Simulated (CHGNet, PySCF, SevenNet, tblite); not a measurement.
# Lattice parameter a of zinc-blende BP: levels of theory against measurement

Reference value: 4.525 Å (measured, static lattice: zero-point anharmonic expansion removed; as tabulated in Mejia-Rodriguez and Trickey (2018), arXiv:1807.09216).

```json
[
 {"level (code)": "GFN2-xTB (tblite)", "value (Å)": "4.566", "error (%)": "+0.91"},
 {"level (code)": "IPEA1-xTB (tblite)", "value (Å)": "4.524", "error (%)": "-0.02"},
 {"level (code)": "CHGNet 0.3.0 (CHGNet)", "value (Å)": "4.541", "error (%)": "+0.35"},
 {"level (code)": "SevenNet-l3i5 (SevenNet)", "value (Å)": "4.545", "error (%)": "+0.44"},
 {"level (code)": "PBE (PySCF)", "value (Å)": "4.548 ± 0.02", "error (%)": "+0.51"},
 {"level (code)": "Hartree–Fock (PySCF)", "value (Å)": "4.577 ± 0.02", "error (%)": "+1.15"},
 {"level (code)": "MP2 (PySCF)", "value (Å)": "4.490 ± 0.02", "error (%)": "-0.77"}
]
```

Leaving aside IPEA1-xTB, whose close match may be chance, since it was not refitted to structures: Nearest, and too close to rank with a margin of 0.10 % (twice that across the reference) picked here for doubts on the reference and the settings: CHGNet 0.3.0 (+0.35 %), SevenNet-l3i5 (+0.44 %). The bars of ±0.02 Å on PBE and MP2 are wide enough that either may lie as near. Hartree–Fock (+1.15 %) has the largest printed error, but its bar of ±0.02 Å doesn't set it firmly behind GFN2-xTB (+0.91 %). Within 1 % by the printed values: GFN2-xTB, CHGNet 0.3.0, SevenNet-l3i5, PBE, MP2. Of the first-principles levels, DFT without exact exchange (PBE) would do here.

A ± on a computed value is a rough bar: the spread of its extrapolation, a floor set from checks against published values, or a statistical error. GFN2-xTB: the method was fitted mainly to molecules. GFN2-xTB, IPEA1-xTB: the run uses a supercell at the zone centre in place of a k mesh. IPEA1-xTB: this parameter set was refitted to ionisation energies, not structures.

Machine-learned potentials (CHGNet 0.3.0, SevenNet-l3i5) are trained on DFT data, which may include these solids.

Differences are worked out from the printed values.
